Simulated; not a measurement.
According to DFT-PBE with PAW potentials, BAs in the zinc blende structure (F-43m) relaxes to a = 4.809 Å. B has 4 nearest neighbours from 2.08 Å (tetrahedral); As has 4 nearest neighbours from 2.08 Å (tetrahedral). Its formation energy from the elements is -0.027 eV/atom, with no fitted shifts.

It is gapped at this level: 1.20 eV (indirect). The valence maximum lies at Γ and the conduction minimum on the Γ–X line, 80 % of the way from Γ (6 equivalent valleys). The electron mass is 0.22, 0.22, 1.1 mₑ (principal values).

The bulk modulus is 131 GPa.

Measured, for comparison: gap (eV) 1.82 [indirect, absorption edge; room temperature; sources disagree; as given in Joon Sang Kang, Man Li, Huan Wu et al., Applied Physics Letters (2019), arXiv:1911.11281] against 1.20 (no spin–orbit coupling); a (Å) 4.777 [room temperature; as given in M J Lucero, T M Henderson, G E Scuseria, Journal of Physics Condensed Matter (2012), arXiv:1111.4515] against 4.809; B₀ (GPa) 142 [temperature not stated; as given in PMC11618452 (zinc blende boron arsenide), quoting Tian et al.] against 131. The calculation is for a static lattice.

The cell was relaxed with PBE under the symmetry of its start. The volume moved by 20 % from the start of the relaxation. The references are the lowest solids computed at this level, not always the standard phases. Scalar-relativistic: spin–orbit coupling is off unless named, which matters more the heavier the elements.

Potentials: the later of the program's two PAW sets.
